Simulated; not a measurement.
Mg2Sn:
```
Mg2Sn
1.0
    0.00000     3.37293     3.37293
    3.37293     0.00000     3.37293
    3.37293     3.37293     0.00000
Sn Mg
1 2
Direct
  0.00000   0.00000   0.00000
  0.25000   0.25000   0.25000
  0.75000   0.75000   0.75000
```

Relaxed with PBEsol. Special points in fractions of this cell's reciprocal vectors: Γ (0.000, 0.000, 0.000); X (0.500, 0.000, 0.500); U (0.625, 0.250, 0.625); K (0.375, 0.375, 0.750); L (0.500, 0.500, 0.500); W (0.500, 0.250, 0.750).

Problem. List the band energies nearest the Fermi level at these points for the unnamed program at the PBEsol with spin–orbit coupling level (PAW).

Solution. In eV from the Fermi level; about four levels below and three above (degenerate sets whole), none deeper than 8.9 eV; points with the same levels are listed once.

```json
[
 {"k": "Γ", "below": "-0.34 -0.34", "above": "0.16 0.16 0.16 0.16"},
 {"k": "X", "below": "-2.02 -2.02 -0.12 -0.12", "above": "0.10 0.10 7.07 7.07"},
 {"k": "U", "below": "-3.56 -3.56 -1.78 -1.78", "above": "0.37 0.37 2.60 2.60"},
 {"k": "L", "below": "-0.97 -0.97 -0.70 -0.70", "above": "0.69 0.69 2.22 2.22"},
 {"k": "W", "below": "-3.73 -3.73 -2.72 -2.72", "above": "2.59 2.59 2.99 2.99"}
]
```

Space group Fm-3m (fluorite or antifluorite type). The cell was relaxed with PBEsol under the symmetry of its start. The measured gap is 0.36 eV (indirect, Γ–X; temperature not stated; as given in Byungki Ryu, Sungjin Park, Eun-Ae Choi et al., Journal of the Korean Physical Society (2019), arXiv:1905.06140), which this level misses.

Potentials: the later of the program's two PAW sets.
